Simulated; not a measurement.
# Antiferromagnetic bcc Cr: properties by level of theory

Reference values: lattice constant a 2.877 Å (measured, corrected for temperature and zero-point phonon effects; as tabulated in Levämäki et al. (2014), arXiv:1402.3671); bulk modulus 194 GPa (measured, corrected for temperature and zero-point phonon effects, sources range from 174 to 205; as tabulated in Levämäki et al. (2014), arXiv:1402.3671); magnetic moment 0.62 μB (measured, temperature not stated, site moment; the measured ground state is an incommensurate spin density wave; as tabulated in Houchins and Viswanathan (2017), arXiv:1706.00416).

```csv
level (code),equilibrium lattice constant a (Å),bulk modulus (GPa),magnetic moment (μB)
PBE,…,…,1.02
r²SCAN,2.961,…,…
HSE06,…,89.2,…
PBE0,3.045,101,3.15
```

Question: Some entries are withheld; supply them.

Answer: 
- PBE, equilibrium lattice constant a (Å): 2.866
- PBE, bulk modulus (GPa): 183
- r²SCAN, bulk modulus (GPa): 107
- r²SCAN, magnetic moment (μB): 2.51
- HSE06, equilibrium lattice constant a (Å): 3.056
- HSE06, magnetic moment (μB): 3.22

Computed values are for a static lattice. Spin-polarised runs: PBE (opposed moments), r²SCAN (opposed moments), HSE06 (opposed moments), PBE0 (opposed moments). PBE, r²SCAN, HSE06, PBE0: the commensurate order stands in for chromium's spin-density wave. The PBE, r²SCAN and HSE06 moments are at each level's own equilibrium cell, not at the measured one. Cutoffs and k meshes differ between the levels. The program's density-functional and Hartree–Fock values are scalar-relativistic unless marked +SOC, with PAW data made under PBE.

Caveats: the equilibrium cell's volume is over a tenth larger than the measured one (HSE06, PBE0); the commensurate order stands in for chromium's spin-density wave (PBE, r²SCAN, HSE06, PBE0). The program's density-functional and Hartree–Fock values are scalar-relativistic unless marked +SOC, with PAW data made under PBE.

The computed numbers hold no vibrational or temperature effects.
